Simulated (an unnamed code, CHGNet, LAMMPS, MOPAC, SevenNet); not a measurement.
## How well does each level of theory give the elastic constant C12 of antifluorite Mg2Si?

Reference value: 22 GPa (measured, temperature not stated, no zero-point or thermal correction; as tabulated in Råsander and Moram (2015), arXiv:1505.02379).

| level (code) | value (GPa) | cell (Å³/atom) | difference (%) |
|---|---|---|---|
| MEAM AlSiMgCuFe.meam (LAMMPS) | 26.3 | 23.05 | +19.5 |
| PM7 semi-empirical Hartree-Fock (MOPAC) (MOPAC) | 88.5 | 18.56 | +302 |
| CHGNet 0.3.0 (CHGNet) | 51.1 | 21.47 | +132 |
| SevenNet-0 (SevenNet) | 40.9 | 21.47 | +86 |
| SevenNet-l3i5 (SevenNet) | 40.8 | 21.44 | +85 |
| LDA (unnamed code) | 26.4 | 20.44 | +20.0 |
| PBE (unnamed code) | 23.0 | 21.49 | +4.5 |
| PBEsol (unnamed code) | 24.4 | 21.10 | +10.9 |
| HSE06 (unnamed code) | 23.8 | 21.21 | +8.2 |

Leaving aside MEAM AlSiMgCuFe.meam, which can be fitted to such values or carry a doubt: The reference's temperature isn't stated, so close values are not ranked against it. Off by more than 25 % (a bound picked here): PM7 semi-empirical Hartree-Fock (MOPAC) (+302 %), CHGNet 0.3.0 (+132 %), SevenNet-0 (+86 %), SevenNet-l3i5 (+85 %).

The measured value isn't corrected to a static lattice, so vibrations enter the comparison.  MEAM AlSiMgCuFe.meam: the potential file covers more elements than this solid holds. PM7 semi-empirical Hartree-Fock (MOPAC): the method was fitted mainly to molecules. PM7 semi-empirical Hartree-Fock (MOPAC): the run uses a supercell at the zone centre in place of a k mesh. Each level is taken at its own relaxed cell. K meshes differ between the levels. The unnamed code's density-functional and Hartree–Fock values are scalar-relativistic unless marked +SOC, with PAW data made under PBE.

Empirical potentials (MEAM AlSiMgCuFe.meam) are fitted to chosen data, which need not cover the solid at hand: agreement can be built in, and what lay outside the fit can be far off. Machine-learned potentials (CHGNet 0.3.0, SevenNet-0, SevenNet-l3i5) are trained on DFT data, which may include these solids.

Differences are worked out from the printed values.

The unnamed code is a quantum-chemistry and plane-wave program.
